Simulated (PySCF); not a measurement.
**CH (SMILES [CH]) at UM06-2X/def2-SVP**

Aim: the vertical doublet–quartet gap of CH at UM06-2X/def2-SVP, from 2 runs. 

The results are computed with PySCF 2.14.0.

12 further runs of the same task are left out: 2 that didn't finish, 10 set aside as unsound or not needed.

## Step 1: The molecule

The species is CH (2 atoms), meant as a doublet with charge 0. As SMILES, `[CH]`. The shape is that of a PBE0-D4/def2-TZVP optimisation.

Bond lengths: C1–H2 1.122 Å.

## Step 2: A single-point energy at UM06-2X/def2-SVP

Input file input.py:

```python
from pyscf import gto, dft

system = gto.Mole()
system.atom = '''
C      0.000000     0.000000    -0.004060
H      0.000000     0.000000     1.118400
'''
system.charge = 0
system.spin = 1
system.max_memory = 1860
system.verbose = 3
system.basis = 'def2-svp'
system.build()

mf = dft.UKS(system)
mf.xc = 'm06-2x'
mf.grids.level = 5
mf.conv_tol = 1e-10
mf.kernel()
if not mf.converged:
    mf = mf.newton().run(mf.mo_coeff, mf.mo_occ)

energy = mf.e_tot
print('Final energy', energy)
```

On the command line:

```console
$ OMP_NUM_THREADS=1 python input.py
```

What it wrote:

```text
WARN: HOMO -0.128449576906208 >= LUMO -0.128449576906209

converged SCF energy = -38.4241507343863  <S^2> = 0.75205241  2S+1 = 2.0020514
Final energy -38.42415073438632
```

It took 1.9 s on 1 thread of Arm Neoverse V2, shared host; peak memory 0.19 GiB.

## Step 3: The quartet at the same level

Input file calc.py:

```python
from pyscf import gto, dft

molecule = gto.M(
    atom='''
C        0.000000       0.000000      -0.004060
H        0.000000       0.000000       1.118400
''',
    basis='def2-svp',
    max_memory=1860,
    spin=3,
    verbose=4,
)

mf = dft.UKS(molecule, xc='m06-2x')
mf.grids.level = 5
mf.conv_tol = 1e-10
mf.kernel()
if not mf.converged:
    mf = mf.newton().run(mf.mo_coeff, mf.mo_occ)

energy = mf.e_tot
print('E = %.10f Eh' % energy)
```

On the command line:

```console
$ OMP_NUM_THREADS=1 python calc.py
```

What it wrote:

```text
PySCF version 2.14.0

[INPUT] num. atoms = 2
[INPUT] num. electrons = 7
[INPUT] charge = 0
[INPUT] spin (= nelec alpha-beta = 2S) = 3
[INPUT] symmetry False subgroup None
[INPUT] Mole.unit = angstrom
[INPUT] Symbol           X                Y                Z      unit          X                Y                Z       unit  Magmom
[INPUT]  1 C      0.000000000000   0.000000000000  -0.004060000000 AA    0.000000000000   0.000000000000  -0.007672288066 Bohr   0.0
[INPUT]  2 H      0.000000000000   0.000000000000   1.118400000000 AA    0.000000000000   0.000000000000   2.113469697714 Bohr   0.0

nuclear repulsion = 2.82866495511644
number of shells = 9
number of NR pGTOs = 31
number of NR cGTOs = 19
basis = def2-svp
ecp = {}

******** <class 'pyscf.dft.uks.UKS'> ********
method = UKS
initial guess = minao
damping factor = 0
level_shift factor = 0
DIIS = <class 'pyscf.scf.diis.CDIIS'>
diis_start_cycle = 1
diis_space = 8
diis_damp = 0
SCF conv_tol = 1e-10
SCF conv_tol_grad = None
SCF max_cycles = 50
direct_scf = True
direct_scf_tol = 1e-13
number electrons alpha = 5  beta = 2
XC library pyscf.dft.libxc version 7.0.0
    S. Lehtola, C. Steigemann, M. J.T. Oliveira, and M. A.L. Marques.,  SoftwareX 7, 1–5 (2018)
XC functionals = m06-2x
    Y. Zhao and D. G. Truhlar.,  Theor. Chem. Acc. 120, 215 (2008)
    Y. Zhao and D. G. Truhlar.,  Theor. Chem. Acc. 120, 215 (2008)
radial grids:
    Treutler-Ahlrichs [JCP 102, 346 (1995); DOI:10.1063/1.469408] (M4) radial grids

becke partition: Becke, JCP 88, 2547 (1988); DOI:10.1063/1.454033
pruning grids: <function nwchem_prune>
grids dens level: 5
symmetrized grids: False
atomic radii adjust function: <function treutler_atomic_radii_adjust>
small_rho_cutoff = 0
Set gradient conv threshold to 1e-05
tot grids = 66520
init E= -38.2305716652857
[... the frontier-level lines of each cycle are left out ...]


cycle= 1 E= -38.3742206118369  delta_E= -0.144  |g|= 0.135  |ddm|= 1.04
cycle= 2 E= -38.3973590985012  delta_E= -0.0231  |g|= 0.0547  |ddm|= 0.278
cycle= 3 E= -38.4000635386944  delta_E= -0.0027  |g|= 0.019  |ddm|= 0.0789
cycle= 4 E= -38.4006766986161  delta_E= -0.000613  |g|= 0.00604  |ddm|= 0.0448
cycle= 5 E= -38.4007367441951  delta_E= -6e-05  |g|= 0.00196  |ddm|= 0.0119
cycle= 6 E= -38.4007418719752  delta_E= -5.13e-06  |g|= 0.000337  |ddm|= 0.00505
cycle= 7 E= -38.4007419651338  delta_E= -9.32e-08  |g|= 7.73e-05  |ddm|= 0.000464
cycle= 8 E= -38.4007419703522  delta_E= -5.22e-09  |g|= 2.23e-05  |ddm|= 0.000114
cycle= 9 E= -38.4007419707531  delta_E= -4.01e-10  |g|= 1.86e-06  |ddm|= 3.53e-05
cycle= 10 E= -38.4007419707567  delta_E= -3.62e-12  |g|= 3.08e-07  |ddm|= 2.73e-06
Extra cycle  E= -38.4007419707568  delta_E= -1.21e-13  |g|= 8.09e-08  |ddm|= 4.72e-07
converged SCF energy = -38.4007419707568  <S^2> = 3.7520246  2S+1 = 4.0010122
E = -38.4007419708 Eh
```

Wall time 2.2 s (1 thread of Arm Neoverse V2, shared host); peak memory 0.19 GiB.

## Step 4: What came out

At UM06-2X/def2-SVP:

| quantity | value |
| --- | --- |
| doublet: total energy | -38.42415 Eh |
| doublet: dipole moment | 1.61 D |
| doublet: HOMO energy (highest over α and β) | -8.39 eV |
| doublet: LUMO energy (lowest over α and β) | -2.30 eV |
| doublet: ⟨S²⟩ | 0.752 |
| quartet: total energy | -38.40074 Eh |
| quartet: dipole moment | 0.77 D |
| quartet: HOMO energy (highest over α and β) | -8.61 eV |
| quartet: LUMO energy (lowest over α and β) | -4.16 eV |
| quartet: ⟨S²⟩ | 3.752 |
| vertical energy of the quartet above the doublet | 0.637 eV |

In words: At this shape the quartet lies 0.64 eV (14.7 kcal/mol) above the doublet.
